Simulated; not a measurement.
BeS (zinc blende, F-43m), LDA in a plane-wave PAW code, all energies at zero smearing, with the estimated change up to a 700 eV cutoff added, with one set of potentials and settings (totals compare only within such a set). Cell of 2 atoms (1 S, 1 Be): -960.020 eV.

| element | reference phase | E (eV/atom) |
|---|---|---|
| S | Fddd, 32 atoms in the cell | -869.4931 |
| Be | P6_3/mmc, 2 atoms in the cell | -88.2330 |

Formation energy per atom, worked out: (-960.020 − 1×(-869.4931) − 1×(-88.2330))/2 = -1.147 eV/atom (-111 kJ per mol of atoms), at 0 K, without zero-point energy or fitted corrections.

Measured, for comparison: ΔH_f (eV/atom) -1.21 [room temperature; 298 K; as given in Yubo Zhang, Daniil A. Kitchaev, Julia Yang et al., npj Computational Materials (2018), doi:10.1038/s41524-018-0065-z] against -1.15. The calculation is for a static lattice.

The LDA relaxation kept the symmetry of its start; phonons on a q-mesh show no instability. The references are the lowest solids computed at this level, not always the standard phases.

Potentials: the later of the program's two PAW sets.
